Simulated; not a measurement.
# AlN2 (doublet): wB97M-V, B2PLYP, PBE-QIDH, RPA-PBE over vertical spin and charge gaps and displaced geometries, cc-pVDZ

Aim: run AlN2 (doublet) with these functionals over vertical spin and charge gaps and displaced geometries, and hold them against the top wave-function level at the same points.

Program: an electronic-structure code, Gaussian basis. Level of theory: cc-pVDZ, all electrons in the functionals, frozen cores in the correlation of double hybrids and RPA. These are calculated values, not measurements.

The runs, in order: wB97M-V, B2PLYP, PBE-QIDH, RPA-PBE, at charge 0, doublet; charge 0, quartet; charge 1, singlet; charge 1, triplet; displaced geometry v1; displaced geometry v2 (not every functional at every point).

36 further runs of the same task are left out: 14 for a known fault of the program, 9 that didn't finish, 13 set aside as unsound or not needed.

**1. The system**

The geometry is a PBE0/def2-TZVP stationary point (not a proven minimum).

3 atoms, charge 0, spin multiplicity 2.

Atoms are counted from 1 here; the program's logs count them from 0.

Bond lengths: N1–Al2 1.868 Å, Al2–N3 1.740 Å. Angles: N1–Al2–N3 180.0°.

No dispersion term is added; wB97M-V holds VV10 nonlocal correlation.

The geometry shown and the zero of energy belong to the point charge 0, doublet. The yardstick, UCCSD(T), and other wave-function levels (R restricted, U unrestricted, valence and pair active spaces) come from earlier runs.

**2. wB97M-V, charge 0, doublet**

Input file in.yaml:

```yaml
crystal:
  periodic: [false, false, false]
  atoms:
    - {symbol: N, position_ang: [0.000000, 0.000000, 1.825500]}
    - {symbol: Al, position_ang: [0.000000, 0.000000, -0.043000]}
    - {symbol: N, position_ang: [0.000000, 0.000000, -1.782500]}
basis:
  gaussian: {orbitals: cc-pVDZ}
magnetization: {spin_polarized: true, initial_magnetization: 1}
hamiltonian: {xc: {name: wB97M-V}}
output: {orbitals: {seedname: orbitals}}
```

Run with:

```sh
> dft run in.yaml --threads 1 --pin off --events-out ev --progress --plain --max-ram 2393MiB
```

The program printed (excerpt; [...] marks lines left out):

```text
Functional definition: wB97M-V
  name "wB97M-V"
  cite "Mardirossian & Head-Gordon, J. Chem. Phys. 144, 214110 (2016) doi:10.1063/1.4952647"
  cite "Becke, J. Chem. Phys. 107, 8554 (1997) doi:10.1063/1.475007"
  cite "Vydrov & Van Voorhis, J. Chem. Phys. 133, 244103 (2010) doi:10.1063/1.3521275"
  # Of w^i u^j: cxij and so on, Table III.
[...]
  gx(w, u) = 1 - cx + cx01*u + cx10*w
  gss(w, u) = css00 + css04*u^4 + css10*w + css20*w^2 + css43*w^4*u^3
  gos(w, u) = cos00 + cos10*w + (cos20 + cos21*u)*w^2 + (cos60 + cos61*u)*w^6
[...]
      + integral(e_c_pw_mod_opposite_spin*gos(b97_w_opposite, b97_u_opposite)) + vv10(b, c)
454 factors; integrals over basis functions are off by at most 3.6e-4 eV
126 factors; integrals over basis functions are off by at most 1.8e-5 eV
[...]
mean field -9568.74988871 eV, -351.6450724784 hartree, gradient 1.3e-5 eV, S^2 1.756828; 9 other end points of the search recorded, 0 dependent functions left out
reference -9568.74992849 eV, -351.6450739405 hartree; 14, 13 occupied and 32, 33 virtual orbitals, 454 factors
Total energy: -9568.74992849 eV, -351.6450739405 hartree
```

Run time: 15 s. Hardware: 1 thread of Intel Xeon 6975P-C, shared host.

From the report: ⟨S²⟩ of the determinant 1.757 (pure doublet: 0.75). The determinant is far from a pure spin state, so its energy mixes those of several spin states (harmless only where they are near-degenerate, as at dissociation).

**3. wB97M-V, charge 0, quartet**

in.yaml, as its differences from that of step 2:

```diff
@@ -8,3 +8,3 @@
   gaussian: {orbitals: cc-pVDZ}
-magnetization: {spin_polarized: true, initial_magnetization: 1}
+magnetization: {spin_polarized: true, initial_magnetization: 3}
 hamiltonian: {xc: {name: wB97M-V}}
```

Launched as before.

The program printed (excerpt; [...] marks lines left out):

```text
Functional definition: wB97M-V
  name "wB97M-V"
  cite "Mardirossian & Head-Gordon, J. Chem. Phys. 144, 214110 (2016) doi:10.1063/1.4952647"
  cite "Becke, J. Chem. Phys. 107, 8554 (1997) doi:10.1063/1.475007"
  cite "Vydrov & Van Voorhis, J. Chem. Phys. 133, 244103 (2010) doi:10.1063/1.3521275"
  # Of w^i u^j: cxij and so on, Table III.
[...]
  gx(w, u) = 1 - cx + cx01*u + cx10*w
  gss(w, u) = css00 + css04*u^4 + css10*w + css20*w^2 + css43*w^4*u^3
  gos(w, u) = cos00 + cos10*w + (cos20 + cos21*u)*w^2 + (cos60 + cos61*u)*w^6
[...]
      + integral(e_c_pw_mod_opposite_spin*gos(b97_w_opposite, b97_u_opposite)) + vv10(b, c)
454 factors; integrals over basis functions are off by at most 3.6e-4 eV
126 factors; integrals over basis functions are off by at most 1.8e-5 eV
[...]
mean field -9568.78535870 eV, -351.6463759765 hartree, gradient 4.3e-5 eV, S^2 3.827951; 4 other end points of the search recorded, 0 dependent functions left out
reference -9568.78539776 eV, -351.6463774122 hartree; 15, 12 occupied and 31, 34 virtual orbitals, 454 factors
Total energy: -9568.78539776 eV, -351.6463774122 hartree
```

It took 4.7 s on 1 thread of Intel Xeon 6975P-C, shared host.

From the report: ⟨S²⟩ of the determinant 3.828 (pure quartet: 3.75).

From charge 0, doublet: -0.035 eV.

**4. wB97M-V, charge 1, singlet**

in.yaml, as its differences from that of step 3:

```diff
@@ -8,4 +8,5 @@
   gaussian: {orbitals: cc-pVDZ}
-magnetization: {spin_polarized: true, initial_magnetization: 3}
+total_charge: 1
+magnetization: {spin_polarized: true, initial_magnetization: 0}
 hamiltonian: {xc: {name: wB97M-V}}
-output: {orbitals: {seedname: orbitals}}
+output: {forces: true, orbitals: {seedname: orbitals}}
```

Same command.

The program printed (excerpt; [...] marks lines left out):

```text
Functional definition: wB97M-V
  name "wB97M-V"
  cite "Mardirossian & Head-Gordon, J. Chem. Phys. 144, 214110 (2016) doi:10.1063/1.4952647"
  cite "Becke, J. Chem. Phys. 107, 8554 (1997) doi:10.1063/1.475007"
  cite "Vydrov & Van Voorhis, J. Chem. Phys. 133, 244103 (2010) doi:10.1063/1.3521275"
  # Of w^i u^j: cxij and so on, Table III.
[...]
  gx(w, u) = 1 - cx + cx01*u + cx10*w
  gss(w, u) = css00 + css04*u^4 + css10*w + css20*w^2 + css43*w^4*u^3
  gos(w, u) = cos00 + cos10*w + (cos20 + cos21*u)*w^2 + (cos60 + cos61*u)*w^6
[...]
      + integral(e_c_pw_mod_opposite_spin*gos(b97_w_opposite, b97_u_opposite)) + vv10(b, c)
454 factors; integrals over basis functions are off by at most 3.6e-4 eV
126 factors; integrals over basis functions are off by at most 1.8e-5 eV
[...]
mean field -9560.38827462 eV, -351.3377888284 hartree, gradient 8.1e-6 eV, S^2 2.028354; 7 other end points of the search recorded, 0 dependent functions left out
[...]
reference -9560.38831575 eV, -351.3377903398 hartree; 13, 13 occupied and 33, 33 virtual orbitals, 454 factors
Total energy: -9560.38831575 eV, -351.3377903398 hartree
Atom 0 at     0.000000     0.000000     1.825500 Å, force    -0.000000    -0.000000     0.454010 eV/Å
Atom 1 at     0.000000     0.000000    -0.043000 Å, force     0.000000     0.000000     3.189537 eV/Å
Atom 2 at     0.000000     0.000000    -1.782500 Å, force     0.000000    -0.000000    -3.643547 eV/Å
Dipole moment:     0.000000    -0.000000    -0.015557 e Å
```

Wall time 19 s (1 thread of Intel Xeon 6975P-C, shared host).

From the report: ⟨S²⟩ of the determinant 2.028 (pure singlet: 0.00). The determinant is far from a pure spin state, so its energy mixes those of several spin states (harmless only where they are near-degenerate, as at dissociation).

From charge 0, doublet: +8.362 eV.

**5. wB97M-V, charge 1, triplet**

in.yaml, as its differences from that of step 4:

```diff
@@ -9,3 +9,3 @@
 total_charge: 1
-magnetization: {spin_polarized: true, initial_magnetization: 0}
+magnetization: {spin_polarized: true, initial_magnetization: 2}
 hamiltonian: {xc: {name: wB97M-V}}
```

The command is unchanged.

The program printed (excerpt; [...] marks lines left out):

```text
Functional definition: wB97M-V
  name "wB97M-V"
  cite "Mardirossian & Head-Gordon, J. Chem. Phys. 144, 214110 (2016) doi:10.1063/1.4952647"
  cite "Becke, J. Chem. Phys. 107, 8554 (1997) doi:10.1063/1.475007"
  cite "Vydrov & Van Voorhis, J. Chem. Phys. 133, 244103 (2010) doi:10.1063/1.3521275"
  # Of w^i u^j: cxij and so on, Table III.
[...]
  gx(w, u) = 1 - cx + cx01*u + cx10*w
  gss(w, u) = css00 + css04*u^4 + css10*w + css20*w^2 + css43*w^4*u^3
  gos(w, u) = cos00 + cos10*w + (cos20 + cos21*u)*w^2 + (cos60 + cos61*u)*w^6
[...]
      + integral(e_c_pw_mod_opposite_spin*gos(b97_w_opposite, b97_u_opposite)) + vv10(b, c)
454 factors; integrals over basis functions are off by at most 3.6e-4 eV
126 factors; integrals over basis functions are off by at most 1.8e-5 eV
[...]
mean field -9559.65078248 eV, -351.3106864921 hartree, gradient 1.8e-5 eV, S^2 3.009323; 11 other end points of the search recorded, 0 dependent functions left out
[...]
reference -9559.65082321 eV, -351.3106879891 hartree; 14, 12 occupied and 32, 34 virtual orbitals, 454 factors
Total energy: -9559.65082321 eV, -351.3106879891 hartree
Atom 0 at     0.000000     0.000000     1.825500 Å, force    -0.000000    -0.000000     0.439090 eV/Å
Atom 1 at     0.000000     0.000000    -0.043000 Å, force     0.000000     0.000000     3.037249 eV/Å
Atom 2 at     0.000000     0.000000    -1.782500 Å, force     0.000000    -0.000000    -3.476339 eV/Å
Dipole moment:     0.000000    -0.000000    -0.017442 e Å
```

It took 20 s on 1 thread of Intel Xeon 6975P-C, shared host.

From the report: ⟨S²⟩ of the determinant 3.009 (pure triplet: 2.00). The determinant is far from a pure spin state, so its energy mixes those of several spin states (harmless only where they are near-degenerate, as at dissociation).

From charge 0, doublet: +9.099 eV.

**6. wB97M-V, displaced geometry v1**

Input file in.yaml:

```yaml
crystal:
  periodic: [false, false, false]
  atoms:
    - {symbol: N, position_ang: [-0.015433, -0.009008, 1.847140]}
    - {symbol: Al, position_ang: [-0.016266, -0.025151, -0.032513]}
    - {symbol: N, position_ang: [0.031698, 0.034159, -1.814627]}
basis:
  gaussian: {orbitals: cc-pVDZ}
magnetization: {spin_polarized: true, initial_magnetization: 1}
hamiltonian: {xc: {name: wB97M-V}}
output: {orbitals: {seedname: orbitals}}
```

Launched as before.

The program printed (excerpt; [...] marks lines left out):

```text
Functional definition: wB97M-V
  name "wB97M-V"
  cite "Mardirossian & Head-Gordon, J. Chem. Phys. 144, 214110 (2016) doi:10.1063/1.4952647"
  cite "Becke, J. Chem. Phys. 107, 8554 (1997) doi:10.1063/1.475007"
  cite "Vydrov & Van Voorhis, J. Chem. Phys. 133, 244103 (2010) doi:10.1063/1.3521275"
  # Of w^i u^j: cxij and so on, Table III.
[...]
  gx(w, u) = 1 - cx + cx01*u + cx10*w
  gss(w, u) = css00 + css04*u^4 + css10*w + css20*w^2 + css43*w^4*u^3
  gos(w, u) = cos00 + cos10*w + (cos20 + cos21*u)*w^2 + (cos60 + cos61*u)*w^6
[...]
      + integral(e_c_pw_mod_opposite_spin*gos(b97_w_opposite, b97_u_opposite)) + vv10(b, c)
454 factors; integrals over basis functions are off by at most 3.4e-4 eV
126 factors; integrals over basis functions are off by at most 1.8e-5 eV
[...]
mean field -9568.73592517 eV, -351.6445593277 hartree, gradient 3.3e-6 eV, S^2 1.764871; 19 other end points of the search recorded, 0 dependent functions left out
reference -9568.73596464 eV, -351.6445607782 hartree; 14, 13 occupied and 32, 33 virtual orbitals, 454 factors
Total energy: -9568.73596464 eV, -351.6445607782 hartree
```

It took 1.9 min on 1 thread of Intel Xeon 6975P-C, shared host.

From the report: ⟨S²⟩ of the determinant 1.765 (pure doublet: 0.75). The determinant is far from a pure spin state, so its energy mixes those of several spin states (harmless only where they are near-degenerate, as at dissociation).

From charge 0, doublet: +0.014 eV.

**7. wB97M-V, displaced geometry v2**

Input file in.yaml:

```yaml
crystal:
  periodic: [false, false, false]
  atoms:
    - {symbol: N, position_ang: [0.084376, 0.005225, 1.820498]}
    - {symbol: Al, position_ang: [-0.080498, 0.013599, -0.036409]}
    - {symbol: N, position_ang: [-0.003878, -0.018825, -1.784089]}
basis:
  gaussian: {orbitals: cc-pVDZ}
magnetization: {spin_polarized: true, initial_magnetization: 1}
hamiltonian: {xc: {name: wB97M-V}}
output: {orbitals: {seedname: orbitals}}
```

Launched as before.

The program printed (excerpt; [...] marks lines left out):

```text
Functional definition: wB97M-V
  name "wB97M-V"
  cite "Mardirossian & Head-Gordon, J. Chem. Phys. 144, 214110 (2016) doi:10.1063/1.4952647"
  cite "Becke, J. Chem. Phys. 107, 8554 (1997) doi:10.1063/1.475007"
  cite "Vydrov & Van Voorhis, J. Chem. Phys. 133, 244103 (2010) doi:10.1063/1.3521275"
  # Of w^i u^j: cxij and so on, Table III.
[...]
  gx(w, u) = 1 - cx + cx01*u + cx10*w
  gss(w, u) = css00 + css04*u^4 + css10*w + css20*w^2 + css43*w^4*u^3
  gos(w, u) = cos00 + cos10*w + (cos20 + cos21*u)*w^2 + (cos60 + cos61*u)*w^6
[...]
      + integral(e_c_pw_mod_opposite_spin*gos(b97_w_opposite, b97_u_opposite)) + vv10(b, c)
454 factors; integrals over basis functions are off by at most 3.5e-4 eV
126 factors; integrals over basis functions are off by at most 1.8e-5 eV
[...]
mean field -9568.73961036 eV, -351.6446947562 hartree, gradient 6.0e-6 eV, S^2 1.757474; 11 other end points of the search recorded, 0 dependent functions left out
reference -9568.73964988 eV, -351.6446962085 hartree; 14, 13 occupied and 32, 33 virtual orbitals, 454 factors
Total energy: -9568.73964988 eV, -351.6446962085 hartree
```

It took 55 s on 1 thread of Intel Xeon 6975P-C, shared host.

From the report: ⟨S²⟩ of the determinant 1.757 (pure doublet: 0.75). The determinant is far from a pure spin state, so its energy mixes those of several spin states (harmless only where they are near-degenerate, as at dissociation).

From charge 0, doublet: +0.010 eV.

**8. B2PLYP, charge 0, doublet**

Input file in.yaml:

```yaml
crystal:
  periodic: [false, false, false]
  atoms:
    - {symbol: N, position_ang: [0.000000, 0.000000, 1.825500]}
    - {symbol: Al, position_ang: [0.000000, 0.000000, -0.043000]}
    - {symbol: N, position_ang: [0.000000, 0.000000, -1.782500]}
basis:
  gaussian: {orbitals: cc-pVDZ}
magnetization: {spin_polarized: true, initial_magnetization: 1}
hamiltonian: {xc: {name: B2PLYP}}
correlation: {electrons: outside_noble_gas}
```

Launched as before.

The program printed (excerpt; [...] marks lines left out):

```text
Functional definition: B2PLYP
  name "B2PLYP"
  cite "Grimme, J. Chem. Phys. 124, 034108 (2006) doi:10.1063/1.2148954"
  cite "Becke, Phys. Rev. A 38, 3098 (1988) doi:10.1103/PhysRevA.38.3098"
  cite "Lee, Yang & Parr, Phys. Rev. B 37, 785 (1988) doi:10.1103/PhysRevB.37.785"
[...]
454 factors; integrals over basis functions are off by at most 3.6e-4 eV
[...]
mean field -9561.34613135 eV, -351.3729894138 hartree, gradient 5.1e-6 eV, S^2 1.774546; 13 other end points of the search recorded, 0 dependent functions left out
7 core orbitals not correlated: weight in the atoms' cores, before any rotation towards them, 1.000 or more for the frozen orbitals, at most 0.000 for the correlated occupied ones
reference -9561.34625529 eV, -351.3729939685 hartree; 7, 6 occupied and 32, 33 virtual orbitals, 454 factors
second order -10.45275438 eV of doubles, -0.00000000 eV of singles
Total energy: -9564.16849897 eV, -351.4767095109 hartree
```

It took 7.5 s on 1 thread of Intel Xeon 6975P-C, shared host.

From the report: ⟨S²⟩ of the determinant 1.775 (pure doublet: 0.75). The determinant is far from a pure spin state, so its energy mixes those of several spin states (harmless only where they are near-degenerate, as at dissociation).

**9. B2PLYP, charge 0, quartet**

in.yaml, as its differences from that of step 8:

```diff
@@ -8,3 +8,3 @@
   gaussian: {orbitals: cc-pVDZ}
-magnetization: {spin_polarized: true, initial_magnetization: 1}
+magnetization: {spin_polarized: true, initial_magnetization: 3}
 hamiltonian: {xc: {name: B2PLYP}}
```

The command is unchanged.

The program printed (excerpt; [...] marks lines left out):

```text
Functional definition: B2PLYP
  name "B2PLYP"
  cite "Grimme, J. Chem. Phys. 124, 034108 (2006) doi:10.1063/1.2148954"
  cite "Becke, Phys. Rev. A 38, 3098 (1988) doi:10.1103/PhysRevA.38.3098"
  cite "Lee, Yang & Parr, Phys. Rev. B 37, 785 (1988) doi:10.1103/PhysRevB.37.785"
[...]
454 factors; integrals over basis functions are off by at most 3.6e-4 eV
[...]
mean field -9561.47841801 eV, -351.3778508589 hartree, gradient 4.5e-6 eV, S^2 3.967071; 6 other end points of the search recorded, 0 dependent functions left out
7 core orbitals not correlated: weight in the atoms' cores, before any rotation towards them, 1.000 or more for the frozen orbitals, at most 0.000 for the correlated occupied ones
reference -9561.47854510 eV, -351.3778555295 hartree; 8, 5 occupied and 31, 34 virtual orbitals, 454 factors
second order -10.01245655 eV of doubles, -0.00000000 eV of singles
Total energy: -9564.18190837 eV, -351.4772022973 hartree
```

Wall time 2.2 s (1 thread of Intel Xeon 6975P-C, shared host).

From the report: ⟨S²⟩ of the determinant 3.967 (pure quartet: 3.75).

From charge 0, doublet: -0.013 eV.

**10. B2PLYP, charge 1, singlet**

in.yaml, as its differences from that of step 9:

```diff
@@ -8,3 +8,4 @@
   gaussian: {orbitals: cc-pVDZ}
-magnetization: {spin_polarized: true, initial_magnetization: 3}
+total_charge: 1
+magnetization: {spin_polarized: true, initial_magnetization: 0}
 hamiltonian: {xc: {name: B2PLYP}}
```

The command is unchanged.

The program printed (excerpt; [...] marks lines left out):

```text
Functional definition: B2PLYP
  name "B2PLYP"
  cite "Grimme, J. Chem. Phys. 124, 034108 (2006) doi:10.1063/1.2148954"
  cite "Becke, Phys. Rev. A 38, 3098 (1988) doi:10.1103/PhysRevA.38.3098"
  cite "Lee, Yang & Parr, Phys. Rev. B 37, 785 (1988) doi:10.1103/PhysRevB.37.785"
[...]
454 factors; integrals over basis functions are off by at most 3.6e-4 eV
[...]
mean field -9553.55957698 eV, -351.0868388189 hartree, gradient 2.8e-6 eV, S^2 2.028522; 7 other end points of the search recorded, 0 dependent functions left out
7 core orbitals not correlated: weight in the atoms' cores, before any rotation towards them, 1.000 or more for the frozen orbitals, at most 0.000 for the correlated occupied ones
reference -9553.55970188 eV, -351.0868434087 hartree; 6, 6 occupied and 33, 33 virtual orbitals, 454 factors
second order -7.83040112 eV of doubles, -0.00000000 eV of singles
Total energy: -9555.67391018 eV, -351.1645391307 hartree
```

It took 4.8 s on 1 thread of Intel Xeon 6975P-C, shared host.

From the report: ⟨S²⟩ of the determinant 2.029 (pure singlet: 0.00). The determinant is far from a pure spin state, so its energy mixes those of several spin states (harmless only where they are near-degenerate, as at dissociation).

From charge 0, doublet: +8.495 eV.

**11. B2PLYP, charge 1, triplet**

in.yaml, as its differences from that of step 10:

```diff
@@ -9,3 +9,3 @@
 total_charge: 1
-magnetization: {spin_polarized: true, initial_magnetization: 0}
+magnetization: {spin_polarized: true, initial_magnetization: 2}
 hamiltonian: {xc: {name: B2PLYP}}
```

Launched as before.

The program printed (excerpt; [...] marks lines left out):

```text
Functional definition: B2PLYP
  name "B2PLYP"
  cite "Grimme, J. Chem. Phys. 124, 034108 (2006) doi:10.1063/1.2148954"
  cite "Becke, Phys. Rev. A 38, 3098 (1988) doi:10.1103/PhysRevA.38.3098"
  cite "Lee, Yang & Parr, Phys. Rev. B 37, 785 (1988) doi:10.1103/PhysRevB.37.785"
[...]
454 factors; integrals over basis functions are off by at most 3.6e-4 eV
[...]
mean field -9552.95613588 eV, -351.0646627672 hartree, gradient 2.6e-6 eV, S^2 3.014185; 13 other end points of the search recorded, 0 dependent functions left out
7 core orbitals not correlated: weight in the atoms' cores, before any rotation towards them, 1.000 or more for the frozen orbitals, at most 0.000 for the correlated occupied ones
reference -9552.95626059 eV, -351.0646673504 hartree; 7, 5 occupied and 32, 34 virtual orbitals, 454 factors
second order -7.82245376 eV of doubles, -0.00000000 eV of singles
Total energy: -9555.06832311 eV, -351.1422842163 hartree
```

Run time: 9 s. Hardware: 1 thread of Intel Xeon 6975P-C, shared host.

From the report: ⟨S²⟩ of the determinant 3.014 (pure triplet: 2.00). The determinant is far from a pure spin state, so its energy mixes those of several spin states (harmless only where they are near-degenerate, as at dissociation).

From charge 0, doublet: +9.100 eV.

**12. B2PLYP, displaced geometry v1**

Input file in.yaml:

```yaml
crystal:
  periodic: [false, false, false]
  atoms:
    - {symbol: N, position_ang: [-0.015433, -0.009008, 1.847140]}
    - {symbol: Al, position_ang: [-0.016266, -0.025151, -0.032513]}
    - {symbol: N, position_ang: [0.031698, 0.034159, -1.814627]}
basis:
  gaussian: {orbitals: cc-pVDZ}
magnetization: {spin_polarized: true, initial_magnetization: 1}
hamiltonian: {xc: {name: B2PLYP}}
correlation: {electrons: outside_noble_gas}
```

The command is unchanged.

The program printed (excerpt; [...] marks lines left out):

```text
Functional definition: B2PLYP
  name "B2PLYP"
  cite "Grimme, J. Chem. Phys. 124, 034108 (2006) doi:10.1063/1.2148954"
  cite "Becke, Phys. Rev. A 38, 3098 (1988) doi:10.1103/PhysRevA.38.3098"
  cite "Lee, Yang & Parr, Phys. Rev. B 37, 785 (1988) doi:10.1103/PhysRevB.37.785"
[...]
454 factors; integrals over basis functions are off by at most 3.4e-4 eV
[...]
mean field -9561.33139332 eV, -351.3724478014 hartree, gradient 1.7e-10 eV, S^2 1.803158; 14 other end points of the search recorded, 0 dependent functions left out
7 core orbitals not correlated: weight in the atoms' cores, before any rotation towards them, 1.000 or more for the frozen orbitals, at most 0.000 for the correlated occupied ones
reference -9561.33151774 eV, -351.3724523736 hartree; 7, 6 occupied and 32, 33 virtual orbitals, 454 factors
second order -10.49116962 eV of doubles, -0.00000000 eV of singles
Total energy: -9564.16413354 eV, -351.4765490841 hartree
```

Wall time 31 s (1 thread of Intel Xeon 6975P-C, shared host).

From the report: ⟨S²⟩ of the determinant 1.803 (pure doublet: 0.75). The determinant is far from a pure spin state, so its energy mixes those of several spin states (harmless only where they are near-degenerate, as at dissociation).

From charge 0, doublet: +0.004 eV.

(Continued in part 2 of 2.)
